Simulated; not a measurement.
# AlH2+ (triplet): correlated methods under varied settings at angle H2–Al1–H3 = 119.8°

What do other methods and options give for AlH2+ (triplet) at this geometry, and how long do they take?

The runs use an electronic-structure code, Gaussian basis; the settings change from run to run.

14 further runs of the same task are left out: 9 that didn't finish, 5 set aside as unsound or not needed.

### 1 The geometry

The geometry derives from a PBE0/def2-TZVP stationary point (not a proven minimum). One angle is set to the value named; bond lengths are kept.

3 atoms, charge 1, spin multiplicity 3.

Atoms are counted from 1 here; the program's logs count them from 0.

Bond lengths: Al1–H2 1.722 Å, Al1–H3 1.722 Å. Angles: H2–Al1–H3 119.8°.

### 2 CISDT/6-31G*

in.yaml reads:

```yaml
crystal:
  periodic: [false, false, false]
  atoms:
    - {symbol: Al, position_ang: [0.000000, 0.000000, -0.060044]}
    - {symbol: H, position_ang: [0.000000, 1.489971, 0.803662]}
    - {symbol: H, position_ang: [0.000000, -1.489971, 0.803662]}
basis:
  gaussian: {orbitals: "6-31G*"}
total_charge: 1
magnetization: {spin_polarized: false, initial_magnetization: 2}
correlation: {active_space: {ras: {orbitals: [1, 2, 15], electrons: 4, max_holes: 3, max_particles: 3}, fixed_orbitals: true}}
```

On the command line:

```sh
> dft run in.yaml --threads 1 --pin off --events-out ev --progress --plain --max-ram 2393MiB
```

The log of the run:

```text
Functional definition: HF
  name "HF"
  cite "Fock, Z. Phys. 61, 126 (1930) doi:10.1007/BF01340294"
  parent pbe
  exchange = exact_x
  correlation = 0
229 factors; integrals over basis functions are off by at most 6.6e-4 eV
mean field evaluation 1: about -6601.9089 eV, gradient 4.5e0 eV
mean field evaluation 2: about -6601.9114 eV, gradient 4.5e0 eV
mean field evaluation 4: about -6602.1602 eV, gradient 1.4e-1 eV
mean field evaluation 8: about -6602.1604 eV, gradient 3.0e-4 eV
mean field evaluation 16: about -6602.2260 eV, gradient 7.4e-4 eV
mean field evaluation 32: about -6601.8500 eV, gradient 5.0e0 eV
mean field -6602.22602387 eV, -242.6273312279 hartree, gradient 2.9e-6 eV, S^2 2.000000; 4 other end points of the search recorded, 0 dependent functions left out
reference -6602.22602387 eV, -242.6273312279 hartree; 8, 6 occupied and 15, 17 virtual orbitals, 229 factors
state -6603.87004266 eV, -242.6877478038 hartree
Total energy: -6603.87004266 eV, -242.6877478038 hartree
```

Wall time 0.33 s (1 thread of Arm Neoverse V2, shared host).

From the report: 6,888 determinants.

### 3 MRCISD+Q(relaxed)(4,7)/cc-pVDZ

in.yaml reads:

```yaml
crystal:
  periodic: [false, false, false]
  atoms:
    - {symbol: Al, position_ang: [0.000000, 0.000000, -0.060044]}
    - {symbol: H, position_ang: [0.000000, 1.489971, 0.803662]}
    - {symbol: H, position_ang: [0.000000, -1.489971, 0.803662]}
basis:
  gaussian: {orbitals: cc-pVDZ}
total_charge: 1
magnetization: {spin_polarized: false, initial_magnetization: 2}
correlation: {method: fic_mrcisd_q_relaxed, electrons: outside_noble_gas, active_space: {window: {electrons: 4, orbitals: 7}}}
accuracy: high
```

Same command.

The log of the run (excerpt; [...] marks lines left out):

```text
Functional definition: HF
  name "HF"
  cite "Fock, Z. Phys. 61, 126 (1930) doi:10.1007/BF01340294"
  parent pbe
[...]
546 factors; integrals over basis functions are off by at most 3.4e-9 eV
[...]
mean field -6602.72779245 eV, -242.6457708827 hartree, gradient 7.3e-8 eV, S^2 2.000000; 2 other end points of the search recorded, 0 dependent functions left out
reference -6602.65542646 eV, -242.6431114817 hartree; 8, 6 occupied and 20, 22 virtual orbitals, 546 factors
state -6604.11441439 eV, -242.6967282993 hartree
contracted CI cycle   1: correlation 0.00000000 eV, 0.0000000000 hartree, residual 4.66e0 eV
contracted CI cycle   2: correlation -0.43243198 eV, -0.0158915822 hartree, residual 1.09e0 eV
contracted CI cycle   3: correlation -0.45843900 eV, -0.0168473224 hartree, residual 3.50e-1 eV
contracted CI cycle   4: correlation -0.46144513 eV, -0.0169577958 hartree, residual 1.20e-1 eV
[...]
contracted CI cycle   7: correlation -0.46187801 eV, -0.0169737037 hartree, residual 1.23e-2 eV
contracted CI cycle   8: correlation -0.46188166 eV, -0.0169738381 hartree, residual 5.21e-3 eV
contracted CI cycle   9: correlation -0.46188243 eV, -0.0169738661 hartree, residual 2.66e-3 eV
contracted CI cycle  10: correlation -0.46188261 eV, -0.0169738728 hartree, residual 1.18e-3 eV
contracted CI cycle  11: correlation -0.46188265 eV, -0.0169738741 hartree, residual 4.61e-4 eV
contracted CI cycle  12: correlation -0.46188265 eV, -0.0169738743 hartree, residual 1.73e-4 eV
contracted CI cycle  13: correlation -0.46188265 eV, -0.0169738743 hartree, residual 6.86e-5 eV
contracted CI cycle  14: correlation -0.46188265 eV, -0.0169738743 hartree, residual 2.69e-5 eV
contracted CI cycle  15: correlation -0.46188265 eV, -0.0169738744 hartree, residual 8.91e-6 eV
state -6604.11441439 eV, -242.6967282993 hartree; corrected -6604.58209327 eV, -242.7139151812 hartree
Total energy: -6604.58209327 eV, -242.7139151812 hartree
```

Wall time 1.5 s (1 thread of Arm Neoverse V2, shared host).

From the report: 128 determinants; active occupations 1.91, 1.02, 0.97, 0.04, 0.03, 0.02, 0.00.

### 4 FCI/6-31G*

in.yaml reads:

```yaml
crystal:
  periodic: [false, false, false]
  atoms:
    - {symbol: Al, position_ang: [0.000000, 0.000000, -0.060044]}
    - {symbol: H, position_ang: [0.000000, 1.489971, 0.803662]}
    - {symbol: H, position_ang: [0.000000, -1.489971, 0.803662]}
basis:
  gaussian: {orbitals: "6-31G*"}
total_charge: 1
magnetization: {spin_polarized: false, initial_magnetization: 2}
correlation: {method: fci, electrons: valence}
output: {forces: true}
```

Launched as before.

The log of the run (excerpt; [...] marks lines left out):

```text
Functional definition: HF
  name "HF"
  cite "Fock, Z. Phys. 61, 126 (1930) doi:10.1007/BF01340294"
  parent pbe
[...]
389 factors; integrals over basis functions are off by at most 2.2e-7 eV
[...]
mean field -6602.22603089 eV, -242.6273314855 hartree, gradient 3.2e-6 eV, S^2 2.000000; 4 other end points of the search recorded, 0 dependent functions left out
5 core orbitals not correlated: weight in the atoms' cores, before any rotation towards them, 1.000 or more for the frozen orbitals, at most 0.000 for the correlated occupied ones
reference -6602.16040458 eV, -242.6249197632 hartree; 3, 1 occupied and 15, 17 virtual orbitals, 389 factors
state -6603.87243377 eV, -242.6878356754 hartree
[...]
Total energy: -6603.87243377 eV, -242.6878356754 hartree
Atom 0 at     0.000000     0.000000    -0.060044 Å, force     0.000000     0.000000    -1.872212 eV/Å
Atom 1 at     0.000000     1.489971     0.803662 Å, force     0.000000     0.249029     0.936106 eV/Å
Atom 2 at     0.000000    -1.489971     0.803662 Å, force    -0.000000    -0.249029     0.936106 eV/Å
Dipole moment:     0.000000    -0.000000     0.213185 e Å
```

Wall time 0.76 s (1 thread of Arm Neoverse V2, shared host).

From the report: 6,240 determinants, symmetry B2.

### 5 CASSCF(10,7)/def2-SVPD

in.yaml, as its differences from that of step 4:

```diff
@@ -7,6 +7,7 @@
 basis:
-  gaussian: {orbitals: "6-31G*"}
+  gaussian: {orbitals: def2-SVPD}
 total_charge: 1
 magnetization: {spin_polarized: false, initial_magnetization: 2}
-correlation: {method: fci, electrons: valence}
+correlation: {active_space: {window: {electrons: 10, orbitals: 7}}}
+scf: {lower_state_search: off}
 output: {forces: true}
```

Launched as before.

The log of the run (excerpt; [...] marks lines left out):

```text
Functional definition: HF
  name "HF"
  cite "Fock, Z. Phys. 61, 126 (1930) doi:10.1007/BF01340294"
  parent pbe
[...]
370 factors; integrals over basis functions are off by at most 1.1e-3 eV
[...]
mean field -6600.51362246 eV, -242.5644016365 hartree, gradient 2.8e-6 eV, S^2 2.000000; 0 other end points of the search recorded, 0 dependent functions left out
reference -6600.51362246 eV, -242.5644016365 hartree; 8, 6 occupied and 32, 34 virtual orbitals, 370 factors
state -6600.71471021 eV, -242.5717914752 hartree
[...]
Total energy: -6600.71471021 eV, -242.5717914752 hartree
Atom 0 at     0.000000     0.000000    -0.060044 Å, force    -0.000000    -0.000000    -2.018193 eV/Å
Atom 1 at     0.000000     1.489971     0.803662 Å, force     0.000000     0.255649     1.009097 eV/Å
Atom 2 at     0.000000    -1.489971     0.803662 Å, force     0.000000    -0.255649     1.009097 eV/Å
Dipole moment:     0.000000     0.000000     0.238378 e Å
Checks for a lower state left out: stability, starts, cluster_reference, orbital_swaps, neighbouring_geometries, increment
```

Wall time 0.27 s (1 thread of Arm Neoverse V2, shared host).

From the report: 441 determinants; active occupations 2.00, 2.00, 2.00, 1.98, 1.00, 0.99, 0.03.

### 6 CISD/def2-TZVP

in.yaml reads:

```yaml
crystal:
  periodic: [false, false, false]
  atoms:
    - {symbol: Al, position_ang: [0.000000, 0.000000, -0.060044]}
    - {symbol: H, position_ang: [0.000000, 1.489971, 0.803662]}
    - {symbol: H, position_ang: [0.000000, -1.489971, 0.803662]}
basis:
  gaussian: {orbitals: def2-TZVP}
total_charge: 1
magnetization: {spin_polarized: false, initial_magnetization: 2}
correlation: {active_space: {ras: {orbitals: [1, 2, 41], electrons: 4, max_holes: 2, max_particles: 2}, fixed_orbitals: true}}
scf: {lower_state_search: off}
```

Launched as before.

The log of the run:

```text
Functional definition: HF
  name "HF"
  cite "Fock, Z. Phys. 61, 126 (1930) doi:10.1007/BF01340294"
  parent pbe
  exchange = exact_x
  correlation = 0
these checks for a lower state are left out or cut short: stability, starts, cluster_reference, orbital_swaps, neighbouring_geometries, increment
328 factors; integrals over basis functions are off by at most 9.0e-4 eV
mean field evaluation 1: about -6602.4673 eV, gradient 5.0e0 eV
mean field evaluation 2: about -6602.4717 eV, gradient 5.0e0 eV
mean field evaluation 4: about -6602.7937 eV, gradient 2.3e-1 eV
mean field evaluation 8: about -6602.7932 eV, gradient 1.9e-6 eV
mean field -6602.79319548 eV, -242.6481744001 hartree, gradient 2.5e-6 eV, S^2 2.000000; 0 other end points of the search recorded, 0 dependent functions left out
reference -6602.79319548 eV, -242.6481744001 hartree; 8, 6 occupied and 41, 43 virtual orbitals, 328 factors
state -6604.76868185 eV, -242.7207721851 hartree
Total energy: -6604.76868185 eV, -242.7207721851 hartree
Checks for a lower state left out: stability, starts, cluster_reference, orbital_swaps, neighbouring_geometries, increment
```

Wall time 0.73 s (1 thread of Arm Neoverse V2, shared host).

From the report: 5,896 determinants.

### 7 CCSD(T) on ROHF/def2-mTZVP

in.yaml reads:

```yaml
crystal:
  periodic: [false, false, false]
  atoms:
    - {symbol: Al, position_ang: [0.000000, 0.000000, -0.060044]}
    - {symbol: H, position_ang: [0.000000, 1.489971, 0.803662]}
    - {symbol: H, position_ang: [0.000000, -1.489971, 0.803662]}
basis:
  gaussian: {orbitals: def2-mTZVP, fitting: {mean_field: def2-universal-jkfit}}
total_charge: 1
magnetization: {spin_polarized: false, initial_magnetization: 2}
correlation: {method: ccsd_t, electrons: all}
accuracy: high
scf: {lower_state_search: off}
output: {forces: true}
```

Same command.

The log of the run (excerpt; [...] marks lines left out):

```text
Functional definition: HF
  name "HF"
  cite "Fock, Z. Phys. 61, 126 (1930) doi:10.1007/BF01340294"
  parent pbe
[...]
164 factors; integrals over basis functions are off by at most 8.8e-1 eV
[...]
mean field -6602.66407308 eV, -242.6434292391 hartree, gradient 5.8e-9 eV, S^2 2.000000; 2 other end points of the search recorded, 0 dependent functions left out
reference -6602.66407308 eV, -242.6434292391 hartree; 8, 6 occupied and 20, 22 virtual orbitals, 164 factors
second order -2.76726501 eV of doubles, -0.10977018 eV of singles
cycle   1  -3.16180134 eV  change   -2.8e-1 eV  update   7.7e-2
[...]
cycle  22  -3.59200977 eV  change    1.6e-9 eV  update   1.3e-9
perturbative correction -0.07207445 eV, -0.0026486873 hartree
[...]
WARN: the results are in doubt because the forces break the atoms' symmetry
Total energy: -6606.32815729 eV, -242.7780818505 hartree
Atom 0 at     0.000000     0.000000    -0.060044 Å, force     0.000000    -0.083439    -1.900392 eV/Å
Atom 1 at     0.000000     1.489971     0.803662 Å, force    -0.000000     0.349810     0.974380 eV/Å
Atom 2 at     0.000000    -1.489971     0.803662 Å, force    -0.000000    -0.266371     0.926012 eV/Å
Dipole moment:    -0.000000     0.010782     0.190085 e Å
In doubt: the forces break the atoms' symmetry
Checks for a lower state left out: starts, cluster_reference, orbital_swaps, neighbouring_geometries, increment
```

Run time: 1.9 s. Hardware: 1 thread of Arm Neoverse V2, shared host.

From the report: correlation -3.6641 eV; T1 0.065; largest double amplitude 0.13. Mind the lines of doubt at the end of the log.

### 8 HF/STO-3G

in.yaml reads:

```yaml
crystal:
  periodic: [false, false, false]
  atoms:
    - {symbol: Al, position_ang: [0.000000, 0.000000, -0.060044]}
    - {symbol: H, position_ang: [0.000000, 1.489971, 0.803662]}
    - {symbol: H, position_ang: [0.000000, -1.489971, 0.803662]}
basis:
  gaussian: {orbitals: STO-3G}
total_charge: 1
magnetization: {spin_polarized: true, initial_magnetization: 2}
hamiltonian: {xc: hf}
output: {orbitals: {seedname: orbitals}}
```

Launched as before.

The log of the run:

```text
Functional definition: HF
  name "HF"
  cite "Fock, Z. Phys. 61, 126 (1930) doi:10.1007/BF01340294"
  parent pbe
  exchange = exact_x
  correlation = 0
115 factors; integrals over basis functions are off by at most 1.0e-5 eV
mean field evaluation 1: about -6524.9244 eV, gradient 6.2e0 eV
mean field evaluation 2: about -6524.9320 eV, gradient 6.2e0 eV
mean field evaluation 4: about -6525.6995 eV, gradient 8.9e-1 eV
mean field evaluation 8: about -6525.7164 eV, gradient 1.6e-5 eV
mean field -6525.71640324 eV, -239.8156545295 hartree, gradient 2.0e-5 eV, S^2 2.091436; 0 other end points of the search recorded, 0 dependent functions left out
reference -6525.71640324 eV, -239.8156545295 hartree; 8, 6 occupied and 3, 5 virtual orbitals, 115 factors
Total energy: -6525.71640324 eV, -239.8156545295 hartree
```

Wall time 0.06 s (1 thread of Arm Neoverse V2, shared host).

From the report: ⟨S²⟩ of the determinant 2.091 (pure triplet: 2.00).

### 9 CASCI(8,7)/6-31G*

in.yaml reads:

```yaml
crystal:
  periodic: [false, false, false]
  atoms:
    - {symbol: Al, position_ang: [0.000000, 0.000000, -0.060044]}
    - {symbol: H, position_ang: [0.000000, 1.489971, 0.803662]}
    - {symbol: H, position_ang: [0.000000, -1.489971, 0.803662]}
basis:
  gaussian: {orbitals: "6-31G*"}
total_charge: 1
magnetization: {spin_polarized: false, initial_magnetization: 2}
correlation: {active_space: {window: {electrons: 8, orbitals: 7}, fixed_orbitals: true}}
scf: {lower_state_search: light}
```

Same command.

The log of the run:

```text
Functional definition: HF
  name "HF"
  cite "Fock, Z. Phys. 61, 126 (1930) doi:10.1007/BF01340294"
  parent pbe
  exchange = exact_x
  correlation = 0
229 factors; integrals over basis functions are off by at most 6.6e-4 eV
mean field evaluation 1: about -6601.9089 eV, gradient 4.5e0 eV
mean field evaluation 2: about -6601.9114 eV, gradient 4.5e0 eV
mean field evaluation 4: about -6602.1602 eV, gradient 1.4e-1 eV
mean field evaluation 8: about -6602.1604 eV, gradient 3.0e-4 eV
mean field evaluation 16: about -6602.2260 eV, gradient 7.4e-4 eV
mean field evaluation 32: about -6601.8500 eV, gradient 5.0e0 eV
mean field -6602.22602387 eV, -242.6273312279 hartree, gradient 2.9e-6 eV, S^2 2.000000; 4 other end points of the search recorded, 0 dependent functions left out
reference -6602.22602387 eV, -242.6273312279 hartree; 8, 6 occupied and 15, 17 virtual orbitals, 229 factors
state -6602.56761292 eV, -242.6398843938 hartree
Total energy: -6602.56761292 eV, -242.6398843938 hartree
```

It took 0.18 s on 1 thread of Arm Neoverse V2, shared host.

From the report: 625 determinants; active occupations 2.00, 2.00, 1.97, 1.00, 1.00, 0.02, 0.01.

### 10 BCCD on UHF/def2-SVPD

in.yaml reads:

```yaml
crystal:
  periodic: [false, false, false]
  atoms:
    - {symbol: Al, position_ang: [0.000000, 0.000000, -0.060044]}
    - {symbol: H, position_ang: [0.000000, 1.489971, 0.803662]}
    - {symbol: H, position_ang: [0.000000, -1.489971, 0.803662]}
basis:
  gaussian: {orbitals: def2-SVPD}
total_charge: 1
magnetization: {spin_polarized: true, initial_magnetization: 2}
hamiltonian: {pseudopotentials: {relativity: none}}
correlation: {method: bccd, electrons: all, diis_vectors: 1}
accuracy: high
scf: {lower_state_search: off}
```

Launched as before.

The log of the run (excerpt; [...] marks lines left out):

```text
Functional definition: HF
  name "HF"
  cite "Fock, Z. Phys. 61, 126 (1930) doi:10.1007/BF01340294"
  parent pbe
[...]
705 factors; integrals over basis functions are off by at most 3.9e-9 eV
[...]
mean field -6600.99718405 eV, -242.5821721971 hartree, gradient 6.8e-8 eV, S^2 2.087858; 0 other end points of the search recorded, 0 dependent functions left out
reference -6600.99718405 eV, -242.5821721971 hartree; 8, 6 occupied and 32, 34 virtual orbitals, 705 factors
second order -1.15698545 eV of doubles, -0.00000000 eV of singles
cycle   1  -1.43434610 eV  change   -2.8e-1 eV  update   6.1e-2
[...]
cycle  35  -1.67769524 eV  change  -6.2e-10 eV  update  6.7e-10
Total energy: -6602.67487928 eV, -242.6438263599 hartree
Checks for a lower state left out: stability, starts, cluster_reference, orbital_swaps, neighbouring_geometries, increment
```

It took 2.8 s on 1 thread of Arm Neoverse V2, shared host.

From the report: ⟨S²⟩ of the determinant 2.088 (pure triplet: 2.00); correlation -1.6777 eV; largest double amplitude 0.12.

### 11 The runs in one table

 † marks a result that the program doubts.

```csv
level,correlated,functions,energy (eV),time
CISDT/6-31G*,outside noble gas,23,-6603.8700,0.33 s
"MRCISD+Q(relaxed)(4,7)/cc-pVDZ",outside noble gas,28,-6604.5821,1.5 s
FCI/6-31G*,valence,23,-6603.8724,0.76 s
"CASSCF(10,7)/def2-SVPD",,40,-6600.7147,0.27 s
CISD/def2-TZVP,outside noble gas,49,-6604.7687,0.73 s
CCSD(T) on ROHF/def2-mTZVP †,all,28,-6606.3282,1.9 s
HF/STO-3G,,11,-6525.7164,0.06 s
"CASCI(8,7)/6-31G*",,23,-6602.5676,0.18 s
BCCD on UHF/def2-SVPD,all,40,-6602.6749,2.8 s
```

### 12 Results

| quantity | value |
| --- | --- |
| runs | 9 |
| quickest | HF/STO-3G, 0.06 s |
| slowest | BCCD on UHF/def2-SVPD, 2.8 s |

**Reading.** Total energies in different bases, with other cores or another treatment of relativity can't be set against each other. BCCD on UHF/def2-SVPD took 46 times as long as HF/STO-3G; the jobs differ in more than the method.
